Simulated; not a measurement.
BeTe, first-principles data

BeTe:
```yaml
crystal:
  lattice:
    - [0.00000, 2.80239, 2.80239]
    - [2.80239, 0.00000, 2.80239]
    - [2.80239, 2.80239, 0.00000]
  atoms:
    - { symbol: Be, position: [0.00000, 0.00000, 0.00000] }
    - { symbol: Te, position: [0.25000, 0.25000, 0.25000] }
```

Space group F-43m (No. 216), zinc blende; conventional cell a = 5.6048 Å, b = 5.6048 Å, c = 5.6048 Å, α = 90.00°, β = 90.00°, γ = 90.00°.

Method: the unnamed program at the PBEsol level (PAW). Geometry: relaxed at this level of theory. Other levels are named where they apply.

Cell and energy:

```
Item                                                          Result
-----------------------------------------------------  -------------
Volume per atom                                             22.01 Å³
Density                                                   5.15 g/cm³
Formation energy from the elements (no fitted shifts)  -0.35 eV/atom
```

Electronic structure:

```
Item                                                                                                                      Result
---------------------------------------------------------------------  ---------------------------------------------------------
Band gap                                                                                                      1.84 eV (indirect)
Valence-band maximum                                                                                                        at Γ
Conduction-band minimum                                                                              at X (3 equivalent valleys)
Smallest direct gap on the standard path                                                                                 3.61 eV
Electron effective mass                                                                    0.25, 0.25, 1.4 mₑ (principal values)
Electron effective mass with spin–orbit coupling                                           0.25, 0.25, 1.4 mₑ (principal values)
Hole effective mass, band 1 of 3 at the edge                            0.34 along [100], 2.6 along [110], 0.80 along [111] (mₑ)
Hole effective mass, band 2 of 3 at the edge                           0.34 along [100], 0.33 along [110], 0.80 along [111] (mₑ)
Hole effective mass, band 3 of 3 at the edge                           0.20 along [100], 0.13 along [110], 0.12 along [111] (mₑ)
Hole effective mass with spin–orbit coupling, band 1 of 2 at the edge  0.31 along [100], 0.59 along [110], 0.73 along [111] (mₑ)
Hole effective mass with spin–orbit coupling, band 2 of 2 at the edge  0.21 along [100], 0.16 along [110], 0.15 along [111] (mₑ)
HSE06 gap on the PBEsol cell                                                                                             2.62 eV
Gap with spin–orbit coupling                                                                                             1.54 eV
```

Mechanics:

```
Property                                                                                     Result
-----------------------------------------------------------  --------------------------------------
Bulk modulus (Birch–Murnaghan fit)                                                         60.3 GPa
Pressure derivative B′                                                                          4.0
Elastic constants (relaxed ions, GPa)                             C11 = 100, C12 = 40.4, C44 = 50.6
Mechanical stability                                         stable (all eigenvalues of C positive)
Hill bulk and shear moduli                                                        60.3 and 41.0 GPa
Young's modulus                                                                             100 GPa
Poisson's ratio                                                                                0.22
Debye temperature from the elastic constants                                                  332 K
Piezoelectric stress constants (proper, relaxed ions, C/m²)                 e14 = e25 = e36 = -0.18
```

Dielectric response:

```
Property                                                Result
----------------------------------------  --------------------
Electronic dielectric constant ε∞ (DFPT)                  7.54
Born charges (a third of the trace)       Be +1.31, Te -1.31 e
Largest static χ(2) component                          12 pm/V
```

Measured values beside these (the calculation is for a static lattice, so differences also hold thermal and zero-point effects unless the basis says static lattice):

```tsv
quantity	measured	PBEsol	basis and source
gap (eV)	2.80	1.84 (1.54 with spin–orbit coupling); HSE06 2.62	temperature not stated; as given in arXiv:1807.05623
a (Å)	5.626	5.605	temperature not stated; as given in Fabio Bernardini, Maria Peressi, Vincenzo Fiorentini, Physical review. B, Condensed matter (2000), arXiv:cond-mat/0007180
B₀ (GPa)	67.0	60.3	room temperature; as given in arXiv:2303.01780
```

The cell was relaxed with PBEsol under the symmetry of its start. Signs of piezoelectric constants follow the polarity of the cell as given. The references are the lowest solids computed at this level, not always the standard phases. Scalar-relativistic: spin–orbit coupling is off unless named, which matters more the heavier the elements.

Potentials: the earlier of the program's two PAW sets. The files were generated under PBE; for other functionals the program regenerates the frozen cores, and for LDA and PBEsol the local potential too.
